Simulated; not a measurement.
Bi₂Se₃ in space group R-3m (No. 166; Bi on 6c, Se on 3a, Se on 6c), r²SCAN+D4 in a plane-wave PAW code, all energies at zero smearing, with the estimated change up to a 700 eV cutoff added, with one set of potentials and settings (totals compare only within such a set). Cell of 5 atoms (2 Bi, 3 Se): -41263.961 eV.

```tsv
element	reference phase	E (eV/atom)
Bi	R-3m, 2 atoms in the cell	-12413.4868
Se	P3_121, 3 atoms in the cell	-5478.2650
```

Formation energy per atom, worked out: (-41263.961 − 2×(-12413.4868) − 3×(-5478.2650))/5 = -0.438 eV/atom (-42 kJ per mol of atoms), at 0 K, without zero-point energy or fitted corrections.

Measured, for comparison: ΔH_f (eV/atom) -0.29 [room temperature; 298 K; as given in Amanda Wang, Ryan Kingsbury, Matthew McDermott et al., Scientific Reports (2021), doi:10.1038/s41598-021-94550-5] against -0.44. The calculation is for a static lattice.

Symmetry was held in the r²SCAN+D4 relaxation. The references are the lowest solids computed at this level, not always the standard phases. Scalar-relativistic: spin–orbit coupling is off unless named, which matters more the heavier the elements.

Potentials: the earlier of the program's two PAW sets. The files were generated under PBE; for other functionals the program regenerates the frozen cores, and for LDA and PBEsol the local potential too.
